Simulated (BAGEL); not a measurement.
**HF/6-31G(d) (density fitting with qzvpp-jkfit, spherical functions) run of CH2F2 (difluoromethane)**

What is the vertical electron affinity of CH2F2 (difluoromethane) at HF/6-31G* (density fitting with qzvpp-jkfit, spherical functions)? 

Program for the calculation: BAGEL 1.2.2.

16 further runs of the same task are left out: 16 set aside as unsound or not needed.

**Experimental background.**

NIST CCCBDB quotes, for the gas: dipole moment 1.97 D.

How close the calculation comes is told below.

## (1) Starting point

CH2F2: 5 atoms, total charge 0, spin state singlet. As SMILES, `FCF`. The shape is that of a PBE0-D4/def2-TZVP optimisation.

Bond lengths: F1–C2 1.351 Å, C2–F3 1.351 Å, C2–H4 1.093 Å, C2–H5 1.094 Å. Angles: F1–C2–F3 108.6°, F1–C2–H4 108.8°, F1–C2–H5 108.8°, F3–C2–H4 108.8°, F3–C2–H5 108.8°, H4–C2–H5 113.0°.

## (2) A single-point energy at HF/6-31G(d) (density fitting with qzvpp-jkfit, spherical functions)

job.json reads:

```json
{ "bagel": [

{
  "title": "molecule",
  "basis": "6-31gs.json",
  "df_basis": "qzvpp-jkfit",
  "angstrom": "true",
  "geometry": [
    { "atom": "F", "xyz": [   -1.073300,    0.191200,    0.698300 ] },
    { "atom": "C", "xyz": [    0.010100,   -0.016900,   -0.082300 ] },
    { "atom": "F", "xyz": [    1.090500,   -0.179200,    0.713200 ] },
    { "atom": "H", "xyz": [   -0.142700,   -0.932900,   -0.659500 ] },
    { "atom": "H", "xyz": [    0.165300,    0.864200,   -0.711100 ] }
  ]
},
{
  "title": "hf"
},
{
  "title": "print",
  "file": "orbitals.molden",
  "orbitals": "true"
}

]}
```

The basis set 6-31G* is read from a file made from the Basis Set Exchange's data (not shown).

On the command line:

```bash
BAGEL_NUM_THREADS=1 BAGEL job.json > job.out
```

What it wrote:

```text
* using 1 threads per process

  ===============================================================
  ===============================================================

  *** Geometry ***

  { "atom" : "F", "xyz" : [     -2.028243,      0.361316,      1.319596 ] },
  { "atom" : "C", "xyz" : [      0.019086,     -0.031936,     -0.155524 ] },
  { "atom" : "F", "xyz" : [      2.060746,     -0.338639,      1.347753 ] },
  { "atom" : "H", "xyz" : [     -0.269664,     -1.762926,     -1.246274 ] },
  { "atom" : "H", "xyz" : [      0.312372,      1.633101,     -1.343784 ] },

  Number of auxiliary basis functions:      265

  Since a DF basis is specified, we compute 2- and 3-index integrals:
    o Being stored without compression. Storage requirement is 0.004 GB

  Number of basis functions:       46
  Number of electrons      :       26

    * METHOD: MOLECULE                             0.06

  *** RHF ***

  === Nuclear Repulsion ===
    77.4682105308

      * DIIS with orbital gradients will be used.

  === RHF iteration (6-31gs.json) ===
      0       -237.74519532          0.03110422           0.01
      1       -237.84404007          0.01916250           0.01
      2       -237.89228154          0.00176276           0.01
      3       -237.89301114          0.00027733           0.01
      4       -237.89303616          0.00009015           0.01
      5       -237.89303886          0.00002324           0.01
      6       -237.89303905          0.00000379           0.01
      7       -237.89303906          0.00000063           0.01
      8       -237.89303906          0.00000031           0.01
      9       -237.89303906          0.00000005           0.01
     10       -237.89303906          0.00000001           0.01
    * SCF iteration converged.

    * Permanent dipole moment:
           (   -0.001553,     0.024092,     0.827857) a.u.

    * METHOD: HF                                   0.14

    * METHOD: PRINT                                0.00

  ===============================================================
```

Wall time 0.5 s (1 thread of Intel Xeon Platinum 8488C (Sapphire Rapids), shared host).

## (3) The doublet anion

hf.json reads:

```json
{ "bagel": [

{
  "title": "molecule",
  "basis": "6-31gs.json",
  "df_basis": "qzvpp-jkfit",
  "angstrom": true,
  "geometry": [
    { "atom": "F", "xyz": [   -1.073300,    0.191200,    0.698300 ] },
    { "atom": "C", "xyz": [    0.010100,   -0.016900,   -0.082300 ] },
    { "atom": "F", "xyz": [    1.090500,   -0.179200,    0.713200 ] },
    { "atom": "H", "xyz": [   -0.142700,   -0.932900,   -0.659500 ] },
    { "atom": "H", "xyz": [    0.165300,    0.864200,   -0.711100 ] }
  ]
},
{ "title": "uhf", "charge": -1, "nopen": 1 },
{ "title": "print", "file": "orbitals.molden", "orbitals": true }

]}
```

The basis set 6-31G* is read from a file made from the Basis Set Exchange's data (not shown).

On the command line:

```bash
BAGEL_NUM_THREADS=1 BAGEL hf.json > hf.out
```

What it wrote:

```text
* using 1 threads per process

  ===============================================================
  ===============================================================

  *** Geometry ***

  { "atom" : "F", "xyz" : [     -2.028243,      0.361316,      1.319596 ] },
  { "atom" : "C", "xyz" : [      0.019086,     -0.031936,     -0.155524 ] },
  { "atom" : "F", "xyz" : [      2.060746,     -0.338639,      1.347753 ] },
  { "atom" : "H", "xyz" : [     -0.269664,     -1.762926,     -1.246274 ] },
  { "atom" : "H", "xyz" : [      0.312372,      1.633101,     -1.343784 ] },

  Number of auxiliary basis functions:      265

  Since a DF basis is specified, we compute 2- and 3-index integrals:
    o Being stored without compression. Storage requirement is 0.004 GB

  Number of basis functions:       46
  Number of electrons      :       26

    * METHOD: MOLECULE                             0.05

  *** Open-shell HF ***

  === Nuclear Repulsion ===
    77.4682105308

      * DIIS with orbital gradients will be used.

  === UHF iteration (6-31gs.json) ===
      0       -237.43665809          0.05811277           0.02
      1       -237.56227367          0.03228569           0.02
      2       -237.59425696          0.01777828           0.02
      3       -237.60785057          0.00102560           0.02
      4       -237.60799034          0.00047999           0.02
      5       -237.60801840          0.00011785           0.02
      6       -237.60802866          0.00001879           0.02
      7       -237.60802953          0.00000716           0.02
      8       -237.60802981          0.00000293           0.02
      9       -237.60802985          0.00000304           0.02
     10       -237.60802985          0.00000305           0.02
     11       -237.60802984          0.00000284           0.02
     12       -237.60802980          0.00000166           0.02
     13       -237.60802981          0.00000081           0.02
     14       -237.60802981          0.00000023           0.02
     15       -237.60802981          0.00000007           0.02
     16       -237.60802981          0.00000004           0.02
     17       -237.60802981          0.00000003           0.02
     18       -237.60802981          0.00000002           0.02
     19       -237.60802981          0.00000002           0.02
     20       -237.60802981          0.00000002           0.02
     21       -237.60802981          0.00000002           0.02
     22       -237.60802981          0.00000002           0.02
     23       -237.60802981          0.00000002           0.02
     24       -237.60802981          0.00000002           0.02
     25       -237.60802981          0.00000001           0.02
     26       -237.60802981          0.00000001           0.02
     27       -237.60802981          0.00000001           0.02
    * SCF iteration converged.

    * S^2 (UHF) is 0.7574

    * Permanent dipole moment:
           (    0.000641,    -0.010032,    -0.348714) a.u.

    * METHOD: UHF                                  0.56

    * METHOD: PRINT                                0.00

  ===============================================================
```

Run time: 0.89 s. Hardware: 1 thread of Intel Xeon Platinum 8488C (Sapphire Rapids), shared host.

## (4) Summary of results

At HF/6-31G* (density fitting with qzvpp-jkfit, spherical functions):

| quantity | value |
| --- | --- |
| singlet CH2F2: total energy | -237.89304 Eh |
| singlet CH2F2: dipole moment | 2.11 D |
| singlet CH2F2: HOMO energy | -14.33 eV |
| singlet CH2F2: LUMO energy | 6.80 eV |
| singlet CH2F2: HOMO–LUMO gap | 21.13 eV |
| doublet anion: total energy | -237.60803 Eh |
| doublet anion: ⟨S²⟩ | 0.757 |
| vertical electron affinity (to the doublet anion) | -7.755 eV |

**Reading.** The anion lies 7.76 eV (179 kcal/mol) above the neutral: the electron isn't bound at this level, and such a value depends on the basis. Without diffuse functions anions come out too high. Hartree–Fock misses the correlation that binds many anions. At HF/6-31G*: The measured dipole moment is 1.97 D (NIST CCCBDB); the computed value is 0.14 D (7 %) too high.
